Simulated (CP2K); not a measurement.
# PBE0/cc-pVDZ run of SCl2O2 (sulfuryl chloride)

Wanted: the energy of SCl2O2 (sulfuryl chloride). 

The results are computed with CP2K 2026.2.

4 further runs of the same task are left out: 4 that didn't finish.

**What was measured.**

From NIST CCCBDB, for the gas: dipole moment 1.81 D.

How close the calculation comes is told below.

**1. The molecule**

SCl2O2 has 5 atoms, charge 0, and is taken as a singlet. SMILES: `O=S(=O)(Cl)Cl`. The coordinates come from a PBE0-D4/def2-TZVP relaxation.

Bond lengths: O1–S2 1.415 Å, S2–O3 1.416 Å, S2–Cl4 2.013 Å, S2–Cl5 2.013 Å. Angles: O1–S2–O3 123.0°, O1–S2–Cl4 107.8°, O1–S2–Cl5 107.8°, O3–S2–Cl4 107.8°, O3–S2–Cl5 107.8°, Cl4–S2–Cl5 100.5°.

**2. A single-point energy at PBE0/cc-pVDZ**

File qs.inp:

```
&GLOBAL
 PROJECT_NAME qs
 RUN_TYPE ENERGY
 PRINT_LEVEL MEDIUM
&END GLOBAL

&FORCE_EVAL
 METHOD Quickstep
 &DFT
  BASIS_SET_FILE_NAME ./cc_pvdz.basis
  POTENTIAL_FILE_NAME POTENTIAL
  &QS
   METHOD GAPW
   EPS_DEFAULT 1.0E-10
  &END QS
  &MGRID
   CUTOFF 280
   REL_CUTOFF 50
   NGRIDS 4
  &END MGRID
  # isolated system
  &POISSON
   PERIODIC NONE
   POISSON_SOLVER MULTIPOLE
  &END POISSON
  &SCF
   SCF_GUESS ATOMIC
   EPS_SCF 1.0E-07
   MAX_SCF 150
   ADDED_MOS 3
   &DIAGONALIZATION
    ALGORITHM STANDARD
   &END DIAGONALIZATION
   &MIXING
    METHOD DIRECT_P_MIXING
    ALPHA 0.4
   &END MIXING
  &END SCF
  # functional
  &XC
   &XC_FUNCTIONAL
    &HYB_GGA_XC_PBEH
    &END HYB_GGA_XC_PBEH
   &END XC_FUNCTIONAL
   # exact exchange
   &HF
    FRACTION 0.25
    &SCREENING
     EPS_SCHWARZ 1.0E-10
    &END SCREENING
    &MEMORY
     MAX_MEMORY 1050
    &END MEMORY
   &END HF
  &END XC
  # extra output
  &PRINT
   &MOMENTS
    PERIODIC F
    REFERENCE COM
    MAX_MOMENT 1
   &END MOMENTS
   &MO ON
    ENERGIES T
    OCCUPATION_NUMBERS T
    NDIGITS 6
    &EACH
     QS_SCF 0
    &END EACH
    ADD_LAST NUMERIC
   &END MO
   &LOWDIN ON
   &END LOWDIN
   &HIRSHFELD OFF
   &END HIRSHFELD
   &MO_MOLDEN ON
    NDIGITS 8
   &END MO_MOLDEN
  &END PRINT
 &END DFT
 &SUBSYS
  # vacuum box
  &CELL
   ABC 9.2 9.6 9.8
   PERIODIC NONE
  &END CELL
  &COORD
   O      0.866100     0.300300    -1.246600
   S     -0.068500     0.126800    -0.197800
   O     -1.381700     0.653700    -0.241000
   Cl    -0.209600    -1.845200     0.179900
   Cl     0.793700     0.764400     1.505600
  &END COORD
  &TOPOLOGY
   &CENTER_COORDINATES
   &END CENTER_COORDINATES
  &END TOPOLOGY
  &KIND O
   BASIS_SET cc-pVDZ
   POTENTIAL ALL
   LEBEDEV_GRID 194
   RADIAL_GRID 100
  &END KIND
  &KIND S
   BASIS_SET cc-pVDZ
   POTENTIAL ALL
   LEBEDEV_GRID 194
   RADIAL_GRID 100
  &END KIND
  &KIND Cl
   BASIS_SET cc-pVDZ
   POTENTIAL ALL
   LEBEDEV_GRID 194
   RADIAL_GRID 100
  &END KIND
 &END SUBSYS
&END FORCE_EVAL
```

Started as:

```sh
$ OMP_NUM_THREADS=1 cp2k.psmp -i qs.inp > qs.out 2>&1
```

What it wrote:

```text
CP2K| version string:                                       CP2K version 2026.2
 CP2K| Input file name                                                    qs.inp

 GLOBAL| Basis set file name                                     ./cc_pvdz.basis
 GLOBAL| Potential file name                                           POTENTIAL
 GLOBAL| Coordinate file name                                      __STD_INPUT__
 GLOBAL| Method name                                                        CP2K
 GLOBAL| Project name                                                         qs
 GLOBAL| Run type                                                         ENERGY
 GLOBAL| FFT library                                                       FFTW3
 GLOBAL| Diagonalization library                                       ScaLAPACK
 GLOBAL| Global print level                                               MEDIUM
 GLOBAL| Total number of message passing processes                             1
 GLOBAL| Number of threads for this process                                    1
 GLOBAL| CPU model name                                                  UNKNOWN

 CELL| Volume [angstrom^3]:                                           865.536000
 CELL| Vector a [angstrom]:       9.200     0.000     0.000   |a| =     9.200000
 CELL| Vector b [angstrom]:       0.000     9.600     0.000   |b| =     9.600000
 CELL| Vector c [angstrom]:       0.000     0.000     9.800   |c| =     9.800000
 CELL| Angle (b,c), alpha [degree]:                                    90.000000
 CELL| Angle (a,c), beta  [degree]:                                    90.000000
 CELL| Angle (a,b), gamma [degree]:                                    90.000000
 CELL| Numerically orthorhombic:                                             YES
 CELL| Periodicity                                                          NONE

 GENERATE|  Preliminary Number of Bonds generated:                             0
 GENERATE|  Achieved consistency in connectivity generation.

 PW_GRID| Information for grid number                                          1
 PW_GRID| Cutoff [a.u.]                                                     33.2
 PW_GRID| spherical cutoff:                                                   NO
 PW_GRID|   Bounds   1              0      49                Points:          50
 PW_GRID|   Bounds   2              0      49                Points:          50
 PW_GRID|   Bounds   3              0      49                Points:          50
 PW_GRID| Volume element (a.u.^3)  0.4673E-01     Volume (a.u.^3)      5840.9265
 PW_GRID| Grid span                                                    HALFSPACE

 DFT| Spin restricted Kohn-Sham (RKS) calculation                            RKS
 DFT| Multiplicity                                                             1
 DFT| Number of spin states                                                    1
 DFT| Charge                                                                   0
 DFT| Self-interaction correction (SIC)                                       NO
 DFT| Cutoffs: density                                              1.000000E-10
 DFT|          gradient                                             1.000000E-10
 DFT|          tau                                                  1.000000E-10
 DFT|          cutoff_smoothing_range                               0.000000E+00
 DFT| XC density smoothing                                                  NONE
 DFT| XC derivatives                                                          PW

 FUNCTIONAL| HYB_GGA_XC_PBEH:
 FUNCTIONAL| {scale=1.000, spin-unpolarized}

[... 215 lines left out ...]
  Step     Update method      Time    Convergence         Total energy    Change
[... 1 line left out ...]
  Decoupling Energy:                                               0.0000272283
[... 2 lines left out ...]
  Decoupling Energy:                                               0.0001642927
[... 1 line left out ...]
  Decoupling Energy:                                               0.0001410264
[... 1 line left out ...]
  Decoupling Energy:                                               0.0001696944
[... 1 line left out ...]
  Decoupling Energy:                                               0.0001739792
[... 1 line left out ...]
  Decoupling Energy:                                               0.0001764933
[... 1 line left out ...]
  Decoupling Energy:                                               0.0001767900
[... 1 line left out ...]
  Decoupling Energy:                                               0.0001749512
[... 1 line left out ...]
  Decoupling Energy:                                               0.0001752813
[... 1 line left out ...]
  Decoupling Energy:                                               0.0001750240
[... 1 line left out ...]
  Decoupling Energy:                                               0.0001751883
[... 1 line left out ...]
  Decoupling Energy:                                               0.0001751755
[... 1 line left out ...]
  Decoupling Energy:                                               0.0001751617
[... 1 line left out ...]
  Decoupling Energy:                                               0.0001751665
[... 1 line left out ...]
  Decoupling Energy:                                               0.0001751671
[... 1 line left out ...]
  Decoupling Energy:                                               0.0001751669
[... 2 lines left out ...]
  *** SCF run converged in    16 steps ***

  Electronic density on regular grids:        -37.6517553339       28.3482446661
  Core density on regular grids:               66.0000000000        0.0000000000
  Hard and soft densities (Lebedev):          -72.3705214700      -44.0222766338
  Total Rho_soft + Rho1_hard - Rho1_soft      -66.0000001702
  Total charge density (r-space):              -0.0000001702
  Total Rho_soft + Rho0_soft (g-space):        -0.0000005490

  Overlap energy of the core charge distribution:               0.00000393703973
  Self energy of the core charge distribution:               -715.44858537799564
  Core Hamiltonian energy:                                   -772.00069230714394
  Hartree energy:                                             118.75658982435235
  Exchange-correlation energy:                                -15.50821700841031
  Hartree-Fock Exchange energy:                               -24.16945360898467

  GAPW| Exc from hard and soft atomic rho1:                   -59.26684615582427
  GAPW| local Eh = 1 center integrals:                         -0.73834538075559

  Total energy:                                             -1468.37554607772222

 MO| EIGENVALUES AND OCCUPATION NUMBERS
 MO|
 MO|  Index      Eigenvalue [a.u.]        Eigenvalue [eV]             Occupation
 MO|      1            -101.766240           -2769.200222               2.000000
 MO|      2            -101.766007           -2769.193879               2.000000
 MO|      3             -89.336589           -2430.972212               2.000000
[... 32 lines of this table left out ...]
 MO|     36               0.056540               1.538538               0.000000
 MO| Sum:                                                              66.000000
 MO| E(Fermi):           -0.355913 a.u.         -9.684890 eV
 MO| Band gap:            0.250353 a.u.          6.812454 eV

 !-----------------------------------------------------------------------------!
                     Mulliken Population Analysis

 #  Atom  Element  Kind  Atomic population                           Net charge
       1     O        1          8.322629                             -0.322629
       2     S        2         15.231726                              0.768274
       3     O        1          8.322138                             -0.322138
       4     Cl       3         17.061271                             -0.061271
       5     Cl       3         17.062237                             -0.062237
 # Total charge                             66.000000                  0.000000

 !-----------------------------------------------------------------------------!

 LOWDIN POPULATION ANALYSIS

 #  Atom  Element  Kind  Atomic population                           Net charge
       1     O        1          8.487441                             -0.487441
       2     S        2         14.891120                              1.108880
       3     O        1          8.487058                             -0.487058
       4     Cl       3         17.066760                             -0.066760
       5     Cl       3         17.067621                             -0.067621
 # Total charge                             66.000000                  0.000000

 ELECTRIC/MAGNETIC MOMENTS
  Reference Point [Bohr]              9.32359589      9.82603583      9.42955133
  Charges
    Electronic=    -66.00000000    Core=    66.00000000    Total=     0.00000000
  Dipoles are based on the traditional operator.
  Dipole moment [Debye]
    X=  0.3974363E+00 Y= -0.7580807E+00 Z=  0.1158214E+01  Total=      1.4401740

 ENERGY| Total FORCE_EVAL ( QS ) energy [hartree]          -1468.375546077722220

 MEMORY| Estimated peak process memory [MiB]                                 552

 -------------------------------------------------------------------------------
 ----                             MULTIGRID INFO                            ----
 -------------------------------------------------------------------------------
 count for grid        1:         126097          cutoff [a.u.]          140.00
 count for grid        2:           5742          cutoff [a.u.]           46.67
 count for grid        3:           2014          cutoff [a.u.]           15.56
 count for grid        4:             56          cutoff [a.u.]            5.19
 total gridlevel count  :         133909

 -------------------------------------------------------------------------------
 -                                                                             -
 -                                T I M I N G                                  -
 -                                                                             -
 -------------------------------------------------------------------------------
 SUBROUTINE                       CALLS  ASD         SELF TIME        TOTAL TIME
                                MAXIMUM       AVERAGE  MAXIMUM  AVERAGE  MAXIMUM
 CP2K                                 1  1.0    0.011    0.011   32.047   32.047
 qs_energies                          1  2.0    0.000    0.000   31.759   31.759
 scf_env_do_scf                       1  3.0    0.000    0.000   31.612   31.612
 scf_env_do_scf_inner_loop           16  4.0    0.001    0.001   31.612   31.612
 qs_ks_update_qs_env                 16  5.0    0.000    0.000   30.245   30.245
 rebuild_ks_matrix                   16  6.0    0.000    0.000   30.244   30.244
 qs_ks_build_kohn_sham_matrix        16  7.0    0.003    0.003   30.244   30.244
 hfx_ks_matrix                       16  8.0    0.000    0.000   14.099   14.099
 integrate_four_center               16  9.0    0.003    0.003   14.098   14.098
 integrate_four_center_main          16 10.0    0.002    0.002   11.756   11.756
 integrate_four_center_bin           16 11.0   11.754   11.754   11.754   11.754
 qs_vxc_create                       16  8.0    0.000    0.000    8.362    8.362
 xc_vxc_pw_create                    16  9.0    0.074    0.074    8.362    8.362
 xc_functional_eval                 176 10.1    0.001    0.001    6.080    6.080
 libxc_lda_eval                     176 11.1    6.077    6.077    6.079    6.079
 -------------------------------------------------------------------------------

 -------------------------------------------------------------------------------
```

Wall time 32 s (1 thread of Arm Neoverse V1, shared host); peak memory 0.54 GiB.

**3. What came out**

At PBE0/cc-pVDZ:

| quantity | value |
| --- | --- |
| total energy | -1468.37555 Eh |
| dipole moment | 1.44 D |
| HOMO energy | -9.68 eV |
| LUMO energy | -2.87 eV |
| HOMO–LUMO gap | 6.81 eV |

What this shows: The measured dipole moment is 1.81 D (NIST CCCBDB); the computed value is 0.37 D (20 %) too low.
